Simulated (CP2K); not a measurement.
# PM6 run of C2H3ClO (acetyl chloride)

Aim: the vertical singlet–triplet gap of C2H3ClO (acetyl chloride) at PM6, from 2 runs. 

Program for the calculation: CP2K 2026.2.

6 further runs of the same task are left out: 4 that didn't finish, 2 set aside as unsound or not needed.

**The experiment to reproduce.**

From NIST CCCBDB, for the gas: dipole moment 2.72 D.

The runs below are set against these values where they give the same quantity.

## 1. The structure to begin with

The species is C2H3ClO (7 atoms), meant as a singlet with charge 0. SMILES: `CC(=O)Cl`. Geometry: relaxed at PBE0-D4/def2-TZVP.

Bond lengths: C1–C2 1.491 Å, C2–O3 1.179 Å, C2–Cl4 1.794 Å, C1–H5 1.089 Å, C1–H6 1.091 Å, C1–H7 1.091 Å. Angles: C1–C2–O3 127.8°, C1–C2–Cl4 111.8°, O3–C2–Cl4 120.4°, C2–C1–H5 109.4°, C2–C1–H6 109.4°, C2–C1–H7 109.4°, H5–C1–H6 110.6°, H5–C1–H7 110.6°, H6–C1–H7 107.3°.

## 2. The energy at PM6

molecule.inp

```
&global
  project molecule
  run_type ENERGY
  print_level MEDIUM
&end
&force_eval
  method Quickstep
  &dft
    ! Quickstep
    &qs
      method PM6
      eps_default 1.0E-10
      &se
        &coulomb
          cutoff [angstrom] 50
          rc_range [angstrom] 0
        &end
        &exchange
          cutoff [angstrom] 50
          rc_range [angstrom] 0
        &end
      &end
    &end
    ! no periodic images
    &poisson
      periodic NONE
      poisson_solver ANALYTIC
    &end
    ! self-consistent field
    &scf
      scf_guess ATOMIC
      eps_scf 1.0E-06
      max_scf 80
      added_mos 4
      &diagonalization
        algorithm STANDARD
      &end
      &mixing
        method DIRECT_P_MIXING
        alpha 0.4
      &end
    &end
    &print
      &moments
        periodic F
        reference COM
        max_moment 1
      &end
      &mo ON
        energies T
        occupation_numbers T
        ndigits 6
        &each
          qs_scf 0
        &end
        add_last NUMERIC
      &end
      &hirshfeld OFF
      &end
    &end
  &end
  &subsys
    ! vacuum box
    &cell
      abc 18.3 18.7 17.8
      periodic NONE
    &end
    &coord
      C      9.476605    10.287225     9.148510
      C      9.349175     8.804525     9.061360
      O     10.013435     7.989575     9.594850
      Cl     7.994805     8.313635     7.992780
      H     10.305195    10.541705     9.807220
      H      8.543455    10.710425     9.523860
      H      9.640605    10.696105     8.150080
    &end
  &end
&end
```

Command:

```
$ OMP_NUM_THREADS=1 cp2k.psmp molecule.inp > molecule.out
```

Standard output:

```text
CP2K| version string:                                       CP2K version 2026.2
[...]
 GLOBAL| Method name                                                        CP2K
[...]
 GLOBAL| Run type                                                         ENERGY
[...]
                             - Atoms:                                          7
[...]
                             - Spherical basis functions:                     24
[...]
 Number of electrons:                                                         24
[...]
     1 P_Mix/Diag. 0.40E+00    0.0     0.73315529       -25.6909284964 -2.57E+01
[...]
    16 DIIS/Diag.  0.28E-06    0.0     0.00000039       -30.5792958383 -9.25E-12
  *** SCF run converged in    16 steps ***
  Core-core repulsion energy [eV]:                           1417.31874700303570
  Core Hamiltonian energy [eV]:                             -1352.48577991717139
  Two-electron integral energy [eV]:                        -1793.87584841025318
  Electronic energy [eV]:                                   -2249.42370412229775
  Total energy [eV]:                                         -832.10495711926217
  Atomic reference energy [eV]:                               829.61952727495748
  Heat of formation [kcal/mol]:                               -57.31537834850213
[...]
 SE_DIPOLE| Moment [Debye]         -0.47042124      -3.09610607      -0.34253873
 SE_DIPOLE| Derivative [a.u.]       0.00000000       0.00000000       0.00000000
 ENERGY| Total FORCE_EVAL ( QS ) energy [hartree]            -30.579295838303175
[...]
```

Wall time 0.22 s (1 thread of Arm Neoverse V2, shared host).

## 3. The triplet, same level

gas.inp

```
&GLOBAL
   PROJECT gas
   RUN_TYPE ENERGY
   PRINT_LEVEL MEDIUM
&END GLOBAL

&FORCE_EVAL
   METHOD QS
   &DFT
      CHARGE 0
      MULTIPLICITY 3
      UKS T
      &QS
         METHOD PM6
         EPS_DEFAULT 1.0E-10
         &SE
            &COULOMB
               CUTOFF [angstrom] 50
               RC_RANGE [angstrom] 0
            &END COULOMB
            &EXCHANGE
               CUTOFF [angstrom] 50
               RC_RANGE [angstrom] 0
            &END EXCHANGE
         &END SE
      &END QS
      &POISSON
         PERIODIC NONE
         POISSON_SOLVER ANALYTIC
      &END POISSON
      &SCF
         SCF_GUESS ATOMIC
         EPS_SCF 1.0E-06
         MAX_SCF 80
         ADDED_MOS 4
         &DIAGONALIZATION
            ALGORITHM STANDARD
         &END DIAGONALIZATION
         &MIXING
            METHOD DIRECT_P_MIXING
            ALPHA 0.4
         &END MIXING
      &END SCF
      &PRINT
         &MOMENTS
            PERIODIC F
            REFERENCE COM
            MAX_MOMENT 1
         &END MOMENTS
         &MO ON
            ENERGIES T
            OCCUPATION_NUMBERS T
            NDIGITS 6
            &EACH
               QS_SCF 0
            &END EACH
            ADD_LAST NUMERIC
         &END MO
         &HIRSHFELD OFF
         &END HIRSHFELD
      &END PRINT
   &END DFT
   &SUBSYS
      &CELL
         ABC [angstrom] 18.3 18.7 17.8
         PERIODIC NONE
      &END CELL
      &COORD
         C      9.476605    10.287225     9.148510
         C      9.349175     8.804525     9.061360
         O     10.013435     7.989575     9.594850
         Cl     7.994805     8.313635     7.992780
         H     10.305195    10.541705     9.807220
         H      8.543455    10.710425     9.523860
         H      9.640605    10.696105     8.150080
      &END COORD
   &END SUBSYS
&END FORCE_EVAL
```

Command:

```
$ OMP_NUM_THREADS=1 cp2k.psmp -i gas.inp > gas.out 2>&1
```

Standard output:

```text
CP2K| version string:                                       CP2K version 2026.2
[...]
 GLOBAL| Method name                                                        CP2K
[...]
 GLOBAL| Run type                                                         ENERGY
[...]
                             - Atoms:                                          7
[...]
                             - Spherical basis functions:                     24
[...]
 Number of electrons:                                                         13
[...]
     1 P_Mix/Diag. 0.40E+00    0.0     0.38593268       -25.6909284964 -2.57E+01
[...]
    37 DIIS/Diag.  0.12E-06    0.0     0.00000084       -30.4658625537 -1.89E-12
  *** SCF run converged in    37 steps ***
  Core-core repulsion energy [eV]:                           1417.31874700303570
  Core Hamiltonian energy [eV]:                             -1331.81816237762746
  Two-electron integral energy [eV]:                        -1829.03773019090909
  Electronic energy [eV]:                                   -2246.33702747308189
  Total energy [eV]:                                         -829.01828047004619
  Atomic reference energy [eV]:                               829.61952727495748
  Heat of formation [kcal/mol]:                                13.86508180196262
[...]
 SE_DIPOLE| Moment [Debye]         -0.40834014      -1.65354069      -0.30636257
 SE_DIPOLE| Derivative [a.u.]       0.00000000       0.00000000       0.00000000
 ENERGY| Total FORCE_EVAL ( QS ) energy [hartree]            -30.465862553708490
[...]
```

Wall time 0.28 s (1 thread of Arm Neoverse V2, shared host).

## 4. What came out

Level: PM6.

| quantity | value |
| --- | --- |
| singlet: total energy | -30.57930 Eh |
| singlet: dipole moment | 3.15 D |
| singlet: HOMO energy | -11.35 eV |
| singlet: LUMO energy | -0.27 eV |
| singlet: HOMO–LUMO gap | 11.08 eV |
| singlet: heat of formation | -57.3 kcal/mol |
| triplet: total energy | -30.46586 Eh |
| triplet: dipole moment | 1.73 D |
| triplet: HOMO energy (highest over α and β) | -8.21 eV |
| triplet: LUMO energy (lowest over α and β) | -3.37 eV |
| triplet: heat of formation | 13.9 kcal/mol |
| vertical energy of the triplet above the singlet | 3.087 eV |

At this shape the triplet lies 3.09 eV (298 kJ/mol) above the singlet. Experiment gives 2.72 D for the dipole moment (NIST CCCBDB), so the computed value is 0.43 D (16 %) too high.
